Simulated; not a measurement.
**Al₂H (quartet): one geometry, many settings**

What do other methods and options give for Al₂H (quartet) at this geometry, and how long do they take?

Method: the settings change from run to run; program: unnamed code, Gaussian basis.

27 further runs of the same task are left out: 6 for a known fault of the program, 7 that didn't finish, 14 set aside as unsound or not needed.

**1. What is computed**

The geometry is a PBE0/def2-TZVP stationary point (not a proven minimum).

3 atoms, charge 0, spin multiplicity 4.

Atoms are counted from 1 here; the program's logs count them from 0.

Bond lengths: Al1–Al2 2.360 Å, Al1–H3 1.583 Å. Angles: Al2–Al1–H3 180.0°.

**2. BCCD(T)/6-31G**

The input, in.yaml:

```yaml
crystal:
  periodic: [false, false, false]
  atoms:
    - {symbol: Al, position_ang: [0.000000, 0.000000, 0.259056]}
    - {symbol: Al, position_ang: [0.000000, 0.000000, -2.101360]}
    - {symbol: H, position_ang: [0.000000, 0.000000, 1.842303]}
basis:
  gaussian: {orbitals: 6-31G}
magnetization: {spin_polarized: false, initial_magnetization: 3}
hamiltonian: {xc: {name: PBE}}
correlation: {method: bccd_t, electrons: outside_noble_gas}
```

Command:

```
> dft run in.yaml --threads 1 --pin off --events-out ev --progress --plain --max-ram 2393MiB
```

Log:

```text
Functional definition: PBE
  name "PBE"
  cite "Perdew, Burke & Ernzerhof, Phys. Rev. Lett. 77, 3865 (1996) doi:10.1103/PhysRevLett.77.3865"
  parent pbe
  parameter kappa = 0.804
  parameter beta = 0.06672455060314922
  exchange = pbe_x(kappa = kappa, mu = beta*pi^2/3)
  correlation = pbe_c(beta = beta)
308 factors; integrals over basis functions are off by at most 1.4e-4 eV
mean field evaluation 1: about -13198.0221 eV, gradient 7.9e0 eV
mean field evaluation 2: about -13198.0199 eV, gradient 7.9e0 eV
mean field evaluation 4: about -13198.1037 eV, gradient 5.8e0 eV
mean field evaluation 8: about -13198.5164 eV, gradient 8.5e-2 eV
mean field evaluation 16: about -13198.5165 eV, gradient 5.6e-7 eV
mean field -13198.51653034 eV, -485.0365362140 hartree, gradient 5.6e-7 eV, S^2 3.750000; 0 other end points of the search recorded, 0 dependent functions left out
mean field evaluation 32: about -13178.0070 eV, gradient 9.3e-1 eV
10 core orbitals not correlated: weight in the atoms' cores, before any rotation towards them, 1.000 or more for the frozen orbitals, at most 0.000 for the correlated occupied ones
reference -13177.68089280 eV, -484.2708406576 hartree; 5, 2 occupied and 13, 16 virtual orbitals, 308 factors
second order -1.50581247 eV of doubles, -0.19088665 eV of singles
cycle   1  -2.03382216 eV  change   -3.4e-1 eV  update   6.3e-2
cycle   2  -2.17117218 eV  change   -1.4e-1 eV  update   2.4e-2
cycle   3  -2.18597933 eV  change   -1.5e-2 eV  update   6.4e-3
cycle   4  -2.18871130 eV  change   -2.7e-3 eV  update   2.5e-3
cycle   5  -2.18889979 eV  change   -1.9e-4 eV  update   8.4e-4
cycle   6  -2.18874759 eV  change    1.5e-4 eV  update   3.5e-4
cycle   7  -2.18867101 eV  change    7.7e-5 eV  update   1.5e-4
cycle   8  -2.18866823 eV  change    2.8e-6 eV  update   6.0e-5
cycle   9  -2.18864347 eV  change    2.5e-5 eV  update   2.7e-5
cycle  10  -2.18863249 eV  change    1.1e-5 eV  update   1.1e-5
cycle  11  -2.18862847 eV  change    4.0e-6 eV  update   5.0e-6
perturbative correction -0.05089362 eV, -0.0018703062 hartree
Total energy: -13179.92041490 eV, -484.3531415765 hartree
```

Run time: 1.3 s. Hardware: 1 thread of Arm Neoverse V1, shared host.

From the report: correlation -2.2395 eV; largest double amplitude 0.10.

**3. BCCD(T)/def2-mTZVP**

Changes to in.yaml since step 2:

```diff
@@ -7,5 +7,6 @@
 basis:
-  gaussian: {orbitals: 6-31G}
+  gaussian: {orbitals: def2-mTZVP, point_charges: [{charge: 0.50, position_ang: [4.562, 0.361, 0.308]}]}
 magnetization: {spin_polarized: false, initial_magnetization: 3}
 hamiltonian: {xc: {name: PBE}}
-correlation: {method: bccd_t, electrons: outside_noble_gas}
+correlation: {method: bccd_t, electrons: outside_noble_gas, diis_vectors: 4}
+scf: {omitted_lower_state_checks: [cluster_reference]}
```

The command is unchanged.

Log:

```text
Functional definition: PBE
  name "PBE"
  cite "Perdew, Burke & Ernzerhof, Phys. Rev. Lett. 77, 3865 (1996) doi:10.1103/PhysRevLett.77.3865"
  parent pbe
  parameter kappa = 0.804
  parameter beta = 0.06672455060314922
  exchange = pbe_x(kappa = kappa, mu = beta*pi^2/3)
  correlation = pbe_c(beta = beta)
these checks for a lower state are left out or cut short: cluster_reference
421 factors; integrals over basis functions are off by at most 9.7e-4 eV
mean field evaluation 1: about -13198.6585 eV, gradient 1.2e1 eV
mean field evaluation 2: about -13198.6555 eV, gradient 1.2e1 eV
mean field evaluation 4: about -13199.1417 eV, gradient 7.8e0 eV
mean field evaluation 8: about -13199.7832 eV, gradient 1.3e-1 eV
mean field evaluation 16: about -13199.7834 eV, gradient 2.0e-5 eV
mean field -13199.78336949 eV, -485.0830916944 hartree, gradient 2.5e-6 eV, S^2 3.750000; 0 other end points of the search recorded, 0 dependent functions left out
10 core orbitals not correlated: weight in the atoms' cores, before any rotation towards them, 1.000 or more for the frozen orbitals, at most 0.000 for the correlated occupied ones
reference -13178.83049515 eV, -484.3130877645 hartree; 5, 2 occupied and 32, 35 virtual orbitals, 421 factors
second order -2.16944118 eV of doubles, -0.24813794 eV of singles
cycle   1  -2.71210605 eV  change   -3.0e-1 eV  update   6.2e-2
cycle   2  -2.84178232 eV  change   -1.3e-1 eV  update   2.2e-2
cycle   3  -2.86190507 eV  change   -2.0e-2 eV  update   7.4e-3
cycle   4  -2.86384352 eV  change   -1.9e-3 eV  update   2.7e-3
cycle   5  -2.86378336 eV  change    6.0e-5 eV  update   9.0e-4
cycle   6  -2.86338711 eV  change    4.0e-4 eV  update   4.4e-4
cycle   7  -2.86328969 eV  change    9.7e-5 eV  update   2.4e-4
cycle   8  -2.86326283 eV  change    2.7e-5 eV  update   1.3e-4
cycle   9  -2.86326885 eV  change   -6.0e-6 eV  update   6.3e-5
cycle  10  -2.86326116 eV  change    7.7e-6 eV  update   2.6e-5
cycle  11  -2.86325712 eV  change    4.0e-6 eV  update   1.3e-5
cycle  12  -2.86325599 eV  change    1.1e-6 eV  update   5.6e-6
perturbative correction -0.11406685 eV, -0.0041918796 hartree
Total energy: -13181.80781799 eV, -484.4225023610 hartree
Checks for a lower state left out: cluster_reference
```

Run time: 1.7 s. Hardware: 1 thread of Arm Neoverse V1, shared host.

From the report: correlation -2.9773 eV; largest double amplitude 0.09.

**4. CCSD on ROHF/cc-pVDZ**

The input, in.yaml:

```yaml
crystal:
  periodic: [false, false, false]
  atoms:
    - {symbol: Al, position_ang: [0.000000, 0.000000, 0.259056]}
    - {symbol: Al, position_ang: [0.000000, 0.000000, -2.101360]}
    - {symbol: H, position_ang: [0.000000, 0.000000, 1.842303]}
basis:
  gaussian: {orbitals: cc-pVDZ}
magnetization: {spin_polarized: false, initial_magnetization: 3}
correlation: {method: ccsd, electrons: all}
accuracy: high
scf: {omitted_lower_state_checks: [cluster_reference]}
```

Launched as before.

Log:

```text
Functional definition: HF
  name "HF"
  cite "Fock, Z. Phys. 61, 126 (1930) doi:10.1007/BF01340294"
  parent pbe
  exchange = exact_x
  correlation = 0
these checks for a lower state are left out or cut short: cluster_reference
795 factors; integrals over basis functions are off by at most 3.6e-9 eV
mean field evaluation 1: about -13178.5637 eV, gradient 6.2e0 eV
mean field evaluation 2: about -13178.5671 eV, gradient 6.3e0 eV
mean field evaluation 4: about -13179.4174 eV, gradient 1.2e0 eV
mean field evaluation 8: about -13179.4884 eV, gradient 2.6e-1 eV
mean field evaluation 16: about -13179.4958 eV, gradient 1.8e-8 eV
mean field -13179.49578938 eV, -484.3375368765 hartree, gradient 1.8e-8 eV, S^2 3.750000; 2 other end points of the search recorded, 0 dependent functions left out
reference -13179.49578938 eV, -484.3375368765 hartree; 15, 12 occupied and 26, 29 virtual orbitals, 795 factors
second order -2.63864973 eV of doubles, -0.02955504 eV of singles
cycle   1  -3.11826855 eV  change   -4.5e-1 eV  update   7.2e-2
cycle   2  -3.31684007 eV  change   -2.0e-1 eV  update   3.3e-2
cycle   3  -3.33808668 eV  change   -2.1e-2 eV  update   1.6e-2
cycle   4  -3.34546736 eV  change   -7.4e-3 eV  update   8.2e-3
cycle   5  -3.34803629 eV  change   -2.6e-3 eV  update   3.6e-3
cycle   6  -3.34804704 eV  change   -1.1e-5 eV  update   1.0e-3
cycle   7  -3.34847007 eV  change   -4.2e-4 eV  update   3.7e-4
cycle   8  -3.34854210 eV  change   -7.2e-5 eV  update   1.5e-4
cycle   9  -3.34845870 eV  change    8.3e-5 eV  update   6.3e-5
cycle  10  -3.34847404 eV  change   -1.5e-5 eV  update   2.4e-5
cycle  11  -3.34847324 eV  change    8.0e-7 eV  update   7.8e-6
cycle  12  -3.34847388 eV  change   -6.4e-7 eV  update   2.4e-6
cycle  13  -3.34847286 eV  change    1.0e-6 eV  update   1.0e-6
cycle  14  -3.34847200 eV  change    8.6e-7 eV  update   4.4e-7
cycle  15  -3.34847213 eV  change   -1.3e-7 eV  update   1.6e-7
cycle  16  -3.34847215 eV  change   -1.8e-8 eV  update   7.6e-8
cycle  17  -3.34847217 eV  change   -2.2e-8 eV  update   4.0e-8
cycle  18  -3.34847217 eV  change   -5.6e-9 eV  update   2.6e-8
cycle  19  -3.34847183 eV  change    3.5e-7 eV  update   8.9e-8
cycle  20  -3.34847174 eV  change    8.5e-8 eV  update   3.1e-8
cycle  21  -3.34847173 eV  change    1.2e-8 eV  update   9.6e-9
cycle  22  -3.34847173 eV  change   8.7e-10 eV  update   3.6e-9
cycle  23  -3.34847173 eV  change    1.1e-9 eV  update   1.4e-9
Total energy: -13182.84426111 eV, -484.4605909429 hartree
Checks for a lower state left out: cluster_reference
```

Wall time 3.4 s (1 thread of Arm Neoverse V1, shared host).

From the report: correlation -3.3485 eV; T1 0.019; largest double amplitude 0.08.

**5. BCCD on ROHF/aug-cc-pVDZ**

The input, in.yaml:

```yaml
crystal:
  periodic: [false, false, false]
  atoms:
    - {symbol: Al, position_ang: [0.000000, 0.000000, 0.259056]}
    - {symbol: Al, position_ang: [0.000000, 0.000000, -2.101360]}
    - {symbol: H, position_ang: [0.000000, 0.000000, 1.842303]}
basis:
  gaussian: {orbitals: aug-cc-pVDZ}
magnetization: {spin_polarized: false, initial_magnetization: 3}
correlation: {method: bccd, electrons: outside_noble_gas}
```

The command is unchanged.

Log:

```text
Functional definition: HF
  name "HF"
  cite "Fock, Z. Phys. 61, 126 (1930) doi:10.1007/BF01340294"
  parent pbe
  exchange = exact_x
  correlation = 0
629 factors; integrals over basis functions are off by at most 8.7e-4 eV
mean field evaluation 1: about -13178.4494 eV, gradient 6.2e0 eV
mean field evaluation 2: about -13178.4506 eV, gradient 6.2e0 eV
mean field evaluation 4: about -13179.4335 eV, gradient 1.4e0 eV
mean field evaluation 8: about -13179.5201 eV, gradient 2.9e-1 eV
mean field evaluation 16: about -13179.2635 eV, gradient 3.0e0 eV
mean field evaluation 32: about -13174.0047 eV, gradient 3.0e0 eV
mean field evaluation 64: about -13175.2014 eV, gradient 1.3e-1 eV
mean field evaluation 96: about -13177.4582 eV, gradient 2.0e-3 eV
mean field evaluation 128: about -13176.6415 eV, gradient 6.3e-4 eV
mean field -13179.52994965 eV, -484.3387922436 hartree, gradient 8.3e-7 eV, S^2 3.750000; 4 other end points of the search recorded, 0 dependent functions left out
mean field evaluation 160: about -13179.6019 eV, gradient 1.8e-2 eV
determinant -13179.52994965 eV, -484.3387922436 hartree, with singles and doubles -13182.69198637 eV, -484.4549949494 hartree
determinant -13177.45821997 eV, -484.2626575818 hartree, with singles and doubles -13180.38884275 eV, -484.3703559828 hartree
determinant -13176.64147565 eV, -484.2326427817 hartree, with singles and doubles -13180.08032094 eV, -484.3590180152 hartree
10 core orbitals not correlated: weight in the atoms' cores, before any rotation towards them, 1.000 or more for the frozen orbitals, at most 0.000 for the correlated occupied ones
reference -13179.52994965 eV, -484.3387922436 hartree; 5, 2 occupied and 48, 51 virtual orbitals, 629 factors
second order -2.43713112 eV of doubles, -0.03146085 eV of singles
cycle   1  -3.15906266 eV  change   -1.0e-1 eV  update   2.2e-2
cycle   2  -3.16502568 eV  change   -6.0e-3 eV  update   8.7e-3
cycle   3  -3.16768278 eV  change   -2.7e-3 eV  update   4.8e-3
cycle   4  -3.16936509 eV  change   -1.7e-3 eV  update   3.0e-3
cycle   5  -3.16919629 eV  change    1.7e-4 eV  update   1.4e-3
cycle   6  -3.16903161 eV  change    1.6e-4 eV  update   4.6e-4
cycle   7  -3.16907143 eV  change   -4.0e-5 eV  update   1.7e-4
cycle   8  -3.16907597 eV  change   -4.5e-6 eV  update   7.2e-5
cycle   9  -3.16907010 eV  change    5.9e-6 eV  update   3.4e-5
cycle  10  -3.16906855 eV  change    1.6e-6 eV  update   1.4e-5
cycle  11  -3.16906985 eV  change   -1.3e-6 eV  update   5.1e-6
Total energy: -13182.69901950 eV, -484.4552534123 hartree
```

Wall time 3.9 s (1 thread of Arm Neoverse V1, shared host).

From the report: correlation -3.1691 eV; largest double amplitude 0.05.

**6. BCCD(T) on ROHF/def2-mTZVP**

Changes to in.yaml since step 5:

```diff
@@ -7,4 +7,5 @@
 basis:
-  gaussian: {orbitals: aug-cc-pVDZ}
+  gaussian: {orbitals: def2-mTZVP}
 magnetization: {spin_polarized: false, initial_magnetization: 3}
-correlation: {method: bccd, electrons: outside_noble_gas}
+correlation: {method: bccd_t, electrons: outside_noble_gas, diis_vectors: 2}
+scf: {omitted_lower_state_checks: [cluster_reference]}
```

The command is unchanged.

Log:

```text
Functional definition: HF
  name "HF"
  cite "Fock, Z. Phys. 61, 126 (1930) doi:10.1007/BF01340294"
  parent pbe
  exchange = exact_x
  correlation = 0
these checks for a lower state are left out or cut short: cluster_reference
421 factors; integrals over basis functions are off by at most 9.7e-4 eV
mean field evaluation 1: about -13178.2456 eV, gradient 6.2e0 eV
mean field evaluation 2: about -13178.3620 eV, gradient 6.7e0 eV
mean field evaluation 4: about -13179.2199 eV, gradient 1.5e0 eV
mean field evaluation 8: about -13179.3211 eV, gradient 5.7e-1 eV
mean field evaluation 16: about -13179.3508 eV, gradient 1.2e-6 eV
mean field evaluation 32: about -13179.3506 eV, gradient 5.8e-2 eV
mean field -13179.35081572 eV, -484.3322091929 hartree, gradient 4.8e-6 eV, S^2 3.750000; 4 other end points of the search recorded, 0 dependent functions left out
10 core orbitals not correlated: weight in the atoms' cores, before any rotation towards them, 1.000 or more for the frozen orbitals, at most 0.000 for the correlated occupied ones
reference -13179.35081572 eV, -484.3322091929 hartree; 5, 2 occupied and 32, 35 virtual orbitals, 421 factors
second order -1.86471717 eV of doubles, -0.02824149 eV of singles
cycle   1  -2.28408506 eV  change   -3.9e-1 eV  update   7.2e-2
cycle   2  -2.47581210 eV  change   -1.9e-1 eV  update   3.7e-2
cycle   3  -2.50147997 eV  change   -2.6e-2 eV  update   2.0e-2
cycle   4  -2.50697570 eV  change   -5.5e-3 eV  update   1.1e-2
cycle   5  -2.50617296 eV  change    8.0e-4 eV  update   4.6e-3
cycle   6  -2.50497251 eV  change    1.2e-3 eV  update   1.8e-3
cycle   7  -2.50364144 eV  change    1.3e-3 eV  update   8.4e-4
cycle   8  -2.50327724 eV  change    3.6e-4 eV  update   4.2e-4
cycle   9  -2.50307871 eV  change    2.0e-4 eV  update   2.4e-4
cycle  10  -2.50300347 eV  change    7.5e-5 eV  update   1.7e-4
cycle  11  -2.50296589 eV  change    3.8e-5 eV  update   1.0e-4
cycle  12  -2.50297711 eV  change   -1.1e-5 eV  update   6.5e-5
cycle  13  -2.50298427 eV  change   -7.2e-6 eV  update   3.4e-5
cycle  14  -2.50299288 eV  change   -8.6e-6 eV  update   1.7e-5
cycle  15  -2.50299472 eV  change   -1.8e-6 eV  update   9.3e-6
cycle  16  -2.50299651 eV  change   -1.8e-6 eV  update   5.8e-6
cycle  17  -2.50299677 eV  change   -2.6e-7 eV  update   3.9e-6
perturbative correction -0.11311565 eV, -0.0041569235 hartree
Total energy: -13181.96692814 eV, -484.4283495511 hartree
Checks for a lower state left out: cluster_reference
```

It took 1.1 s on 1 thread of Arm Neoverse V1, shared host.

From the report: correlation -2.6161 eV; largest double amplitude 0.09.

**7. CCSDT on UHF/6-31G**

The input, in.yaml:

```yaml
crystal:
  periodic: [false, false, false]
  atoms:
    - {symbol: Al, position_ang: [0.000000, 0.000000, 0.259056]}
    - {symbol: Al, position_ang: [0.000000, 0.000000, -2.101360]}
    - {symbol: H, position_ang: [0.000000, 0.000000, 1.842303]}
basis:
  gaussian: {orbitals: 6-31G}
magnetization: {spin_polarized: true, initial_magnetization: 3}
correlation: {method: ccsdt, electrons: all}
accuracy: high
```

Same command.

Log:

```text
Functional definition: HF
  name "HF"
  cite "Fock, Z. Phys. 61, 126 (1930) doi:10.1007/BF01340294"
  parent pbe
  exchange = exact_x
  correlation = 0
571 factors; integrals over basis functions are off by at most 2.6e-9 eV
mean field evaluation 1: about -13177.1507 eV, gradient 5.2e0 eV
mean field evaluation 2: about -13177.1709 eV, gradient 5.3e0 eV
mean field evaluation 4: about -13178.0206 eV, gradient 1.4e0 eV
mean field evaluation 8: about -13178.1458 eV, gradient 2.1e-1 eV
mean field evaluation 16: about -13178.1495 eV, gradient 4.6e-8 eV
mean field evaluation 32: about -13178.1495 eV, gradient 4.6e-8 eV
mean field evaluation 64: about -13175.2475 eV, gradient 2.5e-4 eV
mean field evaluation 96: about -13175.2381 eV, gradient 9.3e-1 eV
mean field evaluation 128: about -13174.6599 eV, gradient 7.3e-1 eV
mean field evaluation 160: about -13175.2475 eV, gradient 2.5e-4 eV
mean field -13178.14954381 eV, -484.2880632644 hartree, gradient 4.6e-8 eV, S^2 3.761426; 5 other end points of the search recorded, 0 dependent functions left out
determinant -13178.14954381 eV, -484.2880632644 hartree, with singles and doubles -13180.16951264 eV, -484.3622957498 hartree
determinant -13176.21625753 eV, -484.2170163040 hartree, with singles and doubles -13177.81845616 eV, -484.2758960178 hartree
determinant -13175.24745895 eV, -484.1814136128 hartree, with singles and doubles -13177.59265565 eV, -484.2675980021 hartree
determinant -13174.69823568 eV, -484.1612300299 hartree, with singles and doubles -13176.69572356 eV, -484.2346363556 hartree
reference -13178.14954381 eV, -484.2880632644 hartree; 15, 12 occupied and 13, 16 virtual orbitals, 571 factors
second order -1.46113178 eV of doubles, -0.00000000 eV of singles
cycle   1  -1.79121393 eV  change   -3.3e-1 eV  update   7.2e-2
cycle   2  -2.05015477 eV  change   -2.6e-1 eV  update   3.9e-2
cycle   3  -2.07624889 eV  change   -2.6e-2 eV  update   1.7e-2
cycle   4  -2.09421837 eV  change   -1.8e-2 eV  update   9.4e-3
cycle   5  -2.09705899 eV  change   -2.8e-3 eV  update   4.2e-3
cycle   6  -2.09563510 eV  change    1.4e-3 eV  update   1.7e-3
cycle   7  -2.09607515 eV  change   -4.4e-4 eV  update   6.9e-4
cycle   8  -2.09638036 eV  change   -3.1e-4 eV  update   2.9e-4
cycle   9  -2.09634118 eV  change    3.9e-5 eV  update   1.5e-4
cycle  10  -2.09627585 eV  change    6.5e-5 eV  update   7.1e-5
cycle  11  -2.09628651 eV  change   -1.1e-5 eV  update   3.2e-5
cycle  12  -2.09630162 eV  change   -1.5e-5 eV  update   1.2e-5
cycle  13  -2.09631051 eV  change   -8.9e-6 eV  update   4.9e-6
cycle  14  -2.09630774 eV  change    2.8e-6 eV  update   2.4e-6
cycle  15  -2.09630657 eV  change    1.2e-6 eV  update   9.0e-7
cycle  16  -2.09630648 eV  change    9.1e-8 eV  update   3.6e-7
cycle  17  -2.09630658 eV  change   -9.7e-8 eV  update   1.7e-7
cycle  18  -2.09630677 eV  change   -1.9e-7 eV  update   8.5e-8
cycle  19  -2.09630680 eV  change   -2.9e-8 eV  update   4.0e-8
cycle  20  -2.09630682 eV  change   -2.5e-8 eV  update   2.9e-8
cycle  21  -2.09630679 eV  change    3.6e-8 eV  update   2.0e-8
cycle  22  -2.09630677 eV  change    1.5e-8 eV  update   1.1e-8
cycle  23  -2.09630676 eV  change    1.1e-8 eV  update   6.1e-9
cycle  24  -2.09630676 eV  change    2.3e-9 eV  update   2.4e-9
Total energy: -13180.24585057 eV, -484.3651011168 hartree
```

Run time: 23 s. Hardware: 1 thread of Arm Neoverse V1, shared host; peak memory 0.37 GiB.

From the report: ⟨S²⟩ of the determinant 3.761 (pure quartet: 3.75); correlation -2.0963 eV; T1 0.016; largest double amplitude 0.10.

**8. All runs side by side**

| level | correlated | functions | energy (eV) | time |
| --- | --- | --- | --- | --- |
| BCCD(T)/6-31G (on PBE orbitals) | outside noble gas | 28 | -13179.9204 | 1.3 s |
| BCCD(T)/def2-mTZVP (beside a point charge, on PBE orbitals) | outside noble gas | 47 | -13181.8078 | 1.7 s |
| CCSD on ROHF/cc-pVDZ | all | 41 | -13182.8443 | 3.4 s |
| BCCD on ROHF/aug-cc-pVDZ | outside noble gas | 63 | -13182.6990 | 3.9 s |
| BCCD(T) on ROHF/def2-mTZVP | outside noble gas | 47 | -13181.9669 | 1.1 s |
| CCSDT on UHF/6-31G | all | 28 | -13180.2459 | 23 s |

**9. What came out**

```
quantity                              value
    runs                                  6
quickest  BCCD(T) on ROHF/def2-mTZVP, 1.1 s
 slowest           CCSDT on UHF/6-31G, 23 s
```

**Reading.** Total energies in different bases, with other cores or another treatment of relativity can't be set against each other. CCSDT on UHF/6-31G took 20 times as long as BCCD(T) on ROHF/def2-mTZVP; the jobs differ in more than the method.
